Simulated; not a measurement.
# SiHF+ (doublet): correlated methods under varied settings

Aim: run SiHF+ (doublet) at one geometry under a spread of methods and options, and see what each costs and gives.

Program: an electronic-structure code, Gaussian basis. Level of theory: the settings change from run to run. These are calculated values, not measurements.

37 further runs of the same task are left out: 14 for a known fault of the program, 12 that didn't finish, 11 set aside as unsound or not needed.

### 1 The system

The geometry is a PBE0/def2-TZVP stationary point (not a proven minimum) of the parent state, kept for this charge and spin.

3 atoms, charge 1, spin multiplicity 2.

Atoms are counted from 1 here; the program's logs count them from 0.

Bond lengths: Si1–F2 1.606 Å, Si1–H3 1.493 Å. Angles: F2–Si1–H3 114.0°.

Coordinates:

```csv
atom,x (Å),y (Å),z (Å)
Si1,0.00000,-0.09970,0.61435
F2,0.00000,0.08448,-0.98113
H3,0.00000,1.18568,1.37449
```

### 2 NEVPT4(SD)(7,5)/cc-pVDZ

File in.yaml:

```yaml
crystal:
  periodic: [false, false, false]
  atoms:
    - {symbol: Si, position_ang: [0.000000, -0.099697, 0.614355]}
    - {symbol: F, position_ang: [0.000000, 0.084478, -0.981128]}
    - {symbol: H, position_ang: [0.000000, 1.185681, 1.374490]}
basis:
  gaussian: {orbitals: cc-pVDZ}
total_charge: 1
magnetization: {spin_polarized: false, initial_magnetization: 1}
correlation: {method: fic_nevpt4_sd, electrons: valence, active_space: {window: {electrons: 7, orbitals: 5}, states: [{multiplicity: 2, weights: [1, 1]}], root: 0}}
```

The run is started by

```
> dft run in.yaml --threads 1 --pin off --events-out ev --progress --plain --max-ram 2393MiB
```

The program printed:

```text
Functional definition: HF
  name "HF"
  cite "Fock, Z. Phys. 61, 126 (1930) doi:10.1007/BF01340294"
  parent pbe
  exchange = exact_x
  correlation = 0
654 factors; integrals over basis functions are off by at most 1.6e-7 eV
mean field evaluation 1: about -10567.7357 eV, gradient 6.2e1 eV
mean field evaluation 2: about -10567.7795 eV, gradient 6.2e1 eV
mean field evaluation 4: about -10574.9455 eV, gradient 5.2e0 eV
mean field evaluation 8: about -10575.1415 eV, gradient 3.3e-1 eV
mean field evaluation 16: about -10568.4080 eV, gradient 1.8e1 eV
mean field -10575.14349542 eV, -388.6293553670 hartree, gradient 4.9e-6 eV, S^2 0.750000; 3 other end points of the search recorded, 0 dependent functions left out
reference -10575.14349542 eV, -388.6293553670 hartree; 12, 11 occupied and 25, 26 virtual orbitals, 654 factors
state -10575.25128204 eV, -388.6333164522 hartree
state -10572.09079399 eV, -388.5171706586 hartree
state -10575.25128204 eV, -388.6333164522 hartree; corrected -10582.39358784 eV, -388.8957913492 hartree
state -10572.09079399 eV, -388.5171706586 hartree; corrected -10579.25948427 eV, -388.7806151671 hartree
Total energy: -10582.39358784 eV, -388.8957913492 hartree
```

Run time: 1 s. Hardware: 1 thread of Arm Neoverse V2, shared host.

From the report: 24 determinants; active occupations (of the averaged states) 2.00, 2.00, 1.96, 0.53, 0.51.

### 3 NEVPT2(3,8)/6-31G*

File in.yaml:

```yaml
crystal:
  periodic: [false, false, false]
  atoms:
    - {symbol: Si, position_ang: [0.000000, -0.099697, 0.614355]}
    - {symbol: F, position_ang: [0.000000, 0.084478, -0.981128]}
    - {symbol: H, position_ang: [0.000000, 1.185681, 1.374490]}
basis:
  gaussian: {orbitals: "6-31G*"}
total_charge: 1
magnetization: {spin_polarized: false, initial_magnetization: 1}
correlation: {method: sc_nevpt2, electrons: valence, active_space: {window: {electrons: 3, orbitals: 8}}}
```

Same command.

The program printed, cut to the lines that bear on the results:

```text
Functional definition: HF
  name "HF"
  cite "Fock, Z. Phys. 61, 126 (1930) doi:10.1007/BF01340294"
  parent pbe
[...]
324 factors; integrals over basis functions are off by at most 1.1e-3 eV
[...]
mean field -10574.81139753 eV, -388.6171509945 hartree, gradient 2.1e-6 eV, S^2 0.750000; 3 other end points of the search recorded, 0 dependent functions left out
reference -10574.81139753 eV, -388.6171509945 hartree; 12, 11 occupied and 24, 25 virtual orbitals, 324 factors
state -10575.75551499 eV, -388.6518466714 hartree
state -10575.75551499 eV, -388.6518466714 hartree; corrected -10581.16693828 eV, -388.8507128094 hartree
state -10575.49589910 eV, -388.6423059634 hartree
state -10575.49589910 eV, -388.6423059634 hartree; corrected -10580.85383272 eV, -388.8392063923 hartree
state -10575.75551499 eV, -388.6518466714 hartree; corrected -10581.16693828 eV, -388.8507128094 hartree
the orbitals are reached from a further start. From the first start the search ends at -10575.49589203 eV, -388.6423057034 hartree
Total energy: -10581.16693828 eV, -388.8507128094 hartree
```

It took 1.5 s on 1 thread of Arm Neoverse V2, shared host.

From the report: 120 determinants; active occupations 1.95, 0.99, 0.02, 0.02, 0.01, 0.00, 0.00, 0.00.

### 4 CCSD(T) on ROHF/def2-SVP

File in.yaml:

```yaml
crystal:
  periodic: [false, false, false]
  atoms:
    - {symbol: Si, position_ang: [0.000000, -0.099697, 0.614355]}
    - {symbol: F, position_ang: [0.000000, 0.084478, -0.981128]}
    - {symbol: H, position_ang: [0.000000, 1.185681, 1.374490]}
basis:
  gaussian: {orbitals: def2-SVP}
total_charge: 1
magnetization: {spin_polarized: false, initial_magnetization: 1}
correlation: {method: ccsd_t, electrons: all}
scf: {omitted_lower_state_checks: [cluster_reference]}
```

The command is unchanged.

The program printed, cut to the lines that bear on the results:

```text
Functional definition: HF
  name "HF"
  cite "Fock, Z. Phys. 61, 126 (1930) doi:10.1007/BF01340294"
  parent pbe
[...]
347 factors; integrals over basis functions are off by at most 9.8e-4 eV
[...]
mean field -10570.38700995 eV, -388.4545577501 hartree, gradient 2.2e-6 eV, S^2 0.750000; 3 other end points of the search recorded, 0 dependent functions left out
reference -10570.38700995 eV, -388.4545577501 hartree; 12, 11 occupied and 25, 26 virtual orbitals, 347 factors
second order -7.07485958 eV of doubles, -0.03821371 eV of singles
cycle   1  -7.15350079 eV  change   -3.9e-2 eV  update   8.8e-2
[...]
cycle  10  -7.47893233 eV  change    1.6e-5 eV  update   2.3e-5
perturbative correction -0.15787529 eV, -0.0058018100 hartree
Total energy: -10578.02381758 eV, -388.7352052539 hartree
Checks for a lower state left out: cluster_reference
```

Run time: 1.1 s. Hardware: 1 thread of Arm Neoverse V2, shared host.

From the report: correlation -7.6368 eV; T1 0.020; largest double amplitude 0.05.

### 5 CCSD on UHF/aug-cc-pVDZ

File in.yaml:

```yaml
crystal:
  periodic: [false, false, false]
  atoms:
    - {symbol: Si, position_ang: [0.000000, -0.099697, 0.614355]}
    - {symbol: F, position_ang: [0.000000, 0.084478, -0.981128]}
    - {symbol: H, position_ang: [0.000000, 1.185681, 1.374490]}
basis:
  gaussian: {orbitals: aug-cc-pVDZ}
total_charge: 1
magnetization: {spin_polarized: true, initial_magnetization: 1}
correlation: {method: ccsd, electrons: outside_noble_gas}
```

Same command.

The program printed, cut to the lines that bear on the results:

```text
Functional definition: HF
  name "HF"
  cite "Fock, Z. Phys. 61, 126 (1930) doi:10.1007/BF01340294"
  parent pbe
[...]
572 factors; integrals over basis functions are off by at most 7.1e-4 eV
[...]
mean field -10575.67896481 eV, -388.6490335040 hartree, gradient 2.0e-6 eV, S^2 0.763778; 1 other end points of the search recorded, 0 dependent functions left out
determinant -10575.67896481 eV, -388.6490335040 hartree, with singles and doubles -10583.30310499 eV, -388.9292154880 hartree
determinant -10572.38543104 eV, -388.5279983706 hartree, with singles and doubles -10580.10397612 eV, -388.8116496705 hartree
6 core orbitals not correlated: weight in the atoms' cores, before any rotation towards them, 1.000 or more for the frozen orbitals, at most 0.000 for the correlated occupied ones
reference -10575.67896481 eV, -388.6490335040 hartree; 6, 5 occupied and 47, 48 virtual orbitals, 572 factors
second order -7.28287576 eV of doubles, -0.00000000 eV of singles
cycle   1  -7.60329291 eV  change   -2.4e-1 eV  update   2.7e-2
[...]
cycle  10  -7.63304156 eV  change    2.3e-6 eV  update   6.7e-6
Total energy: -10583.31200636 eV, -388.9295426073 hartree
```

It took 2.3 s on 1 thread of Arm Neoverse V2, shared host.

From the report: ⟨S²⟩ of the determinant 0.764 (pure doublet: 0.75); correlation -7.6330 eV; T1 0.022; largest double amplitude 0.04.

### 6 CCSD(T) on UHF/STO-3G

in.yaml: that of step 5 with these lines changed.

```diff
@@ -7,5 +7,6 @@
 basis:
-  gaussian: {orbitals: aug-cc-pVDZ}
+  gaussian: {orbitals: STO-3G}
 total_charge: 1
 magnetization: {spin_polarized: true, initial_magnetization: 1}
-correlation: {method: ccsd, electrons: outside_noble_gas}
+correlation: {method: ccsd_t, electrons: all}
+scf: {omitted_lower_state_checks: [cluster_reference]}
```

The command is unchanged.

The program printed, cut to the lines that bear on the results:

```text
Functional definition: HF
  name "HF"
  cite "Fock, Z. Phys. 61, 126 (1930) doi:10.1007/BF01340294"
  parent pbe
[...]
175 factors; integrals over basis functions are off by at most 2.5e-5 eV
[...]
mean field -10448.03475812 eV, -383.9581954286 hartree, gradient 3.0e-6 eV, S^2 0.764289; 1 other end points of the search recorded, 0 dependent functions left out
reference -10448.03475812 eV, -383.9581954286 hartree; 12, 11 occupied and 3, 4 virtual orbitals, 175 factors
second order -1.67212114 eV of doubles, -0.00000000 eV of singles
cycle   1  -1.75995762 eV  change   -8.8e-2 eV  update   1.2e-1
[...]
cycle  12  -2.11756512 eV  change    1.3e-5 eV  update   1.6e-5
perturbative correction -0.24548292 eV, -0.0090213308 hartree
Total energy: -10450.39780615 eV, -384.0450358421 hartree
Checks for a lower state left out: cluster_reference
```

Run time: 0.24 s. Hardware: 1 thread of Arm Neoverse V2, shared host.

From the report: ⟨S²⟩ of the determinant 0.764 (pure doublet: 0.75); correlation -2.3630 eV; T1 0.025; largest double amplitude 0.06.

### 7 BCCD(T) on UHF/cc-pVDZ

in.yaml: that of step 6 with these lines changed.

```diff
@@ -7,6 +7,5 @@
 basis:
-  gaussian: {orbitals: STO-3G}
+  gaussian: {orbitals: cc-pVDZ}
 total_charge: 1
 magnetization: {spin_polarized: true, initial_magnetization: 1}
-correlation: {method: ccsd_t, electrons: all}
-scf: {omitted_lower_state_checks: [cluster_reference]}
+correlation: {method: bccd_t, electrons: outside_noble_gas, diis_vectors: 12}
```

The command is unchanged.

The program printed, cut to the lines that bear on the results:

```text
Functional definition: HF
  name "HF"
  cite "Fock, Z. Phys. 61, 126 (1930) doi:10.1007/BF01340294"
  parent pbe
[...]
357 factors; integrals over basis functions are off by at most 1.0e-3 eV
[...]
mean field -10575.22924487 eV, -388.6325066012 hartree, gradient 3.0e-6 eV, S^2 0.763634; 1 other end points of the search recorded, 0 dependent functions left out
determinant -10575.22924487 eV, -388.6325066012 hartree, with singles and doubles -10582.39651417 eV, -388.8958988897 hartree
determinant -10571.90864458 eV, -388.5104767912 hartree, with singles and doubles -10579.18577923 eV, -388.7779065572 hartree
6 core orbitals not correlated: weight in the atoms' cores, before any rotation towards them, 1.000 or more for the frozen orbitals, at most 0.000 for the correlated occupied ones
reference -10575.22924487 eV, -388.6325066012 hartree; 6, 5 occupied and 25, 26 virtual orbitals, 357 factors
second order -6.81624553 eV of doubles, -0.00000000 eV of singles
cycle   1  -7.13296916 eV  change    3.4e-2 eV  update   1.5e-2
[...]
cycle   9  -7.13560089 eV  change    3.3e-7 eV  update   7.2e-6
perturbative correction -0.19805600 eV, -0.0072784238 hartree
Total energy: -10582.56290177 eV, -388.9020135211 hartree
```

Wall time 1.2 s (1 thread of Arm Neoverse V2, shared host).

From the report: ⟨S²⟩ of the determinant 0.764 (pure doublet: 0.75); correlation -7.3337 eV; largest double amplitude 0.05.

### 8 CCSD(T) on UHF/cc-pVDZ

in.yaml: that of step 7 with these lines changed.

```diff
@@ -7,5 +7,6 @@
 basis:
-  gaussian: {orbitals: cc-pVDZ}
+  gaussian: {orbitals: cc-pVDZ, fitting: {mean_field: def2-universal-jkfit}}
 total_charge: 1
 magnetization: {spin_polarized: true, initial_magnetization: 1}
-correlation: {method: bccd_t, electrons: outside_noble_gas, diis_vectors: 12}
+correlation: {method: ccsd_t, electrons: valence}
+scf: {lower_state_search: light}
```

Same command.

The program printed, cut to the lines that bear on the results:

```text
Functional definition: HF
  name "HF"
  cite "Fock, Z. Phys. 61, 126 (1930) doi:10.1007/BF01340294"
  parent pbe
[...]
223 factors; integrals over basis functions are off by at most 3.6e-1 eV
[...]
mean field -10575.22875982 eV, -388.6324887759 hartree, gradient 1.5e-6 eV, S^2 0.763627; 1 other end points of the search recorded, 0 dependent functions left out
determinant -10575.22875982 eV, -388.6324887759 hartree, with singles and doubles -10582.39612591 eV, -388.8958846216 hartree
determinant -10571.90795559 eV, -388.5104514714 hartree, with singles and doubles -10579.18554786 eV, -388.7778980542 hartree
6 core orbitals not correlated: weight in the atoms' cores, before any rotation towards them, 1.000 or more for the frozen orbitals, at most 0.000 for the correlated occupied ones
reference -10575.22875982 eV, -388.6324887759 hartree; 6, 5 occupied and 25, 26 virtual orbitals, 223 factors
second order -6.81399284 eV of doubles, -0.00000000 eV of singles
cycle   1  -7.16868151 eV  change   -1.3e-3 eV  update   1.3e-3
[...]
cycle   7  -7.16942186 eV  change   -4.2e-6 eV  update   4.6e-6
perturbative correction -0.15894898 eV, -0.0058412672 hartree
Total energy: -10582.55713066 eV, -388.9018014370 hartree
```

Wall time 0.81 s (1 thread of Arm Neoverse V2, shared host).

From the report: ⟨S²⟩ of the determinant 0.764 (pure doublet: 0.75); correlation -7.3284 eV; T1 0.023; largest double amplitude 0.05.

### 9 CCSD(T)/def2-SVP

File in.yaml:

```yaml
crystal:
  periodic: [false, false, false]
  atoms:
    - {symbol: Si, position_ang: [0.000000, -0.099697, 0.614355]}
    - {symbol: F, position_ang: [0.000000, 0.084478, -0.981128]}
    - {symbol: H, position_ang: [0.000000, 1.185681, 1.374490]}
basis:
  gaussian: {orbitals: def2-SVP}
total_charge: 1
magnetization: {spin_polarized: false, initial_magnetization: 1}
hamiltonian: {xc: {name: r2SCAN}}
correlation: {method: ccsd_t, electrons: valence}
output: {forces: true}
```

Launched as before.

The program printed, cut to the lines that bear on the results:

```text
Functional definition: r2SCAN
  name "r2SCAN"
  cite "Furness, Kaplan, Ning, Perdew & Sun, J. Phys. Chem. Lett. 11, 8208 (2020) doi:10.1021/acs.jpclett.0c02405"
  cite "Furness, Kaplan, Ning, Perdew & Sun, J. Phys. Chem. Lett. 11, 9248 (2020) doi:10.1021/acs.jpclett.0c03077"
  parent r2scan
[...]
347 factors; integrals over basis functions are off by at most 9.8e-4 eV
[...]
mean field -10594.32444635 eV, -389.3342423125 hartree, gradient 2.6e-6 eV, S^2 0.750000; 0 other end points of the search recorded, 0 dependent functions left out
6 core orbitals not correlated: weight in the atoms' cores, before any rotation towards them, 1.000 or more for the frozen orbitals, at most 0.000 for the correlated occupied ones
reference -10569.94298263 eV, -388.4382400470 hartree; 6, 5 occupied and 25, 26 virtual orbitals, 347 factors
second order -7.28789292 eV of doubles, -0.36035162 eV of singles
cycle   1  -7.18699961 eV  change    4.5e-1 eV  update   1.1e-1
[...]
cycle  13  -7.56635902 eV  change   -4.3e-7 eV  update   1.3e-6
perturbative correction -0.20321852 eV, -0.0074681429 hartree
[...]
Total energy: -10577.71256017 eV, -388.7237667551 hartree
Atom 0 at     0.000000    -0.099697     0.614355 Å, force     0.000000    -0.071116    -1.336588 eV/Å
Atom 1 at     0.000000     0.084478    -0.981128 Å, force    -0.000000    -0.158607     1.171758 eV/Å
Atom 2 at     0.000000     1.185681     1.374490 Å, force    -0.000000     0.229723     0.164829 eV/Å
Dipole moment:     0.000000    -0.054068     0.849764 e Å
```

It took 4.3 s on 1 thread of Arm Neoverse V2, shared host.

From the report: correlation -7.7696 eV; T1 0.017; largest double amplitude 0.05. The orbitals are Kohn-Sham ones, so correlation energy and T1 don't compare with those on Hartree-Fock orbitals.

### 10 CCSDT(Q)/B/cc-pVDZ

File in.yaml:

```yaml
crystal:
  periodic: [false, false, false]
  atoms:
    - {symbol: Si, position_ang: [0.000000, -0.099697, 0.614355]}
    - {symbol: F, position_ang: [0.000000, 0.084478, -0.981128]}
    - {symbol: H, position_ang: [0.000000, 1.185681, 1.374490]}
basis:
  gaussian: {orbitals: cc-pVDZ}
total_charge: 1
magnetization: {spin_polarized: false, initial_magnetization: 1}
hamiltonian: {xc: {name: B3LYP}}
correlation: {method: ccsdt_q_b, electrons: outside_noble_gas, diis_vectors: 1}
```

Launched as before.

The program printed, cut to the lines that bear on the results:

```text
Functional definition: B3LYP
  name "B3LYP"
  cite "Stephens, Devlin, Chabalowski & Frisch, J. Phys. Chem. 98, 11623 (1994) doi:10.1021/j100096a001"
  cite "Becke, Phys. Rev. A 38, 3098 (1988) doi:10.1103/PhysRevA.38.3098"
  cite "Lee, Yang & Parr, Phys. Rev. B 37, 785 (1988) doi:10.1103/PhysRevB.37.785"
  cite "Vosko, Wilk & Nusair, Can. J. Phys. 58, 1200 (1980) doi:10.1139/p80-159"
[...]
654 factors; integrals over basis functions are off by at most 1.6e-7 eV
[...]
mean field -10601.40802833 eV, -389.5945591487 hartree, gradient 5.0e-6 eV, S^2 0.750000; 0 other end points of the search recorded, 0 dependent functions left out
[...]
6 core orbitals not correlated: weight in the atoms' cores, before any rotation towards them, 1.000 or more for the frozen orbitals, at most 0.000 for the correlated occupied ones
reference -10574.66920836 eV, -388.6119256388 hartree; 6, 5 occupied and 25, 26 virtual orbitals, 654 factors
second order -7.35136948 eV of doubles, -0.36592953 eV of singles
cycle   1  -7.24878732 eV  change    4.6e-1 eV  update   1.2e-1
[...]
cycle  35  -7.84373775 eV  change    7.2e-7 eV  update   7.6e-7
perturbative correction -0.02266215 eV, -0.0008328186 hartree
Total energy: -10582.53560826 eV, -388.9010105032 hartree
```

Wall time 17 s (1 thread of Arm Neoverse V2, shared host); peak memory 0.31 GiB.

From the report: correlation -7.8664 eV; T1 0.018; largest double amplitude 0.06. The orbitals are Kohn-Sham ones, so correlation energy and T1 don't compare with those on Hartree-Fock orbitals.

### 11 The runs in one table

Where basis and cores are those of an earlier UCCSDT(Q)/cc-pVDZ run (-10582.5940 eV), and the state is the same kind, the miss against it is given.

```csv
level,correlated,functions,energy (eV),from UCCSDT(Q) (meV),time
"NEVPT4(SD)(7,5)/cc-pVDZ (lowest root of an average)",valence,37,-10582.3936,,1 s
"NEVPT2(3,8)/6-31G*",valence,36,-10581.1669,,1.5 s
CCSD(T) on ROHF/def2-SVP,all,37,-10578.0238,,1.1 s
CCSD on UHF/aug-cc-pVDZ,outside noble gas,59,-10583.3120,,2.3 s
CCSD(T) on UHF/STO-3G,all,15,-10450.3978,,0.24 s
BCCD(T) on UHF/cc-pVDZ,outside noble gas,37,-10582.5629,31.1,1.2 s
CCSD(T) on UHF/cc-pVDZ,valence,37,-10582.5571,36.9,0.81 s
CCSD(T)/def2-SVP (on r2SCAN orbitals),valence,37,-10577.7126,,4.3 s
CCSDT(Q)/B/cc-pVDZ (on B3LYP orbitals),outside noble gas,37,-10582.5356,58.4,17 s
```

### 12 Summary of results

| quantity | value |
| --- | --- |
| runs | 9 |
| quickest | CCSD(T) on UHF/STO-3G, 0.24 s |
| slowest | CCSDT(Q)/B/cc-pVDZ (on B3LYP orbitals), 17 s |

**Reading.** Total energies in different bases, with other cores or another treatment of relativity can't be set against each other. CCSDT(Q)/B/cc-pVDZ (on B3LYP orbitals) took 71 times as long as CCSD(T) on UHF/STO-3G; the jobs differ in more than the method. Among the correlated runs with a miss given, it spans +31 to +58 meV. Cores frozen from Kohn-Sham orbitals shift the total energy.
